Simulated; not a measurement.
TiOs (CsCl type, space group No. 221), the unnamed program at the PBE level (PAW), all energies at zero smearing, with the estimated change up to a 700 eV cutoff added, with one set of potentials and settings (totals compare only within such a set). Cell of 2 atoms (1 Os, 1 Ti): -13885.624 eV.

| element | reference phase | E (eV/atom) |
|---|---|---|
| Os | P6_3/mmc, 2 atoms in the cell | -11384.5491 |
| Ti | P6/mmm, 3 atoms in the cell | -2499.6739 |

Formation energy per atom, worked out: (-13885.624 − 1×(-11384.5491) − 1×(-2499.6739))/2 = -0.700 eV/atom (-68 kJ per mol of atoms), at 0 K, without zero-point energy or fitted corrections.

Measured, for comparison: ΔH_f (eV/atom) -0.71 [room temperature; 298 K; as given in Amanda Wang, Ryan Kingsbury, Matthew McDermott et al., Scientific Reports (2021), doi:10.1038/s41598-021-94550-5] against -0.70. The calculation is for a static lattice.

Space group Pm-3m (CsCl type). The workflow started from an entry of the Crystallography Open Database (COD). Its standing as an ambient phase is unchecked. Symmetry was held in the PBE relaxation; its stability against distortions is not shown here. The run is not spin-polarised. The references are the lowest solids computed at this level, not always the standard phases. Scalar-relativistic: spin–orbit coupling is off unless named, which matters more the heavier the elements.

Potentials: the later of the program's two PAW sets.
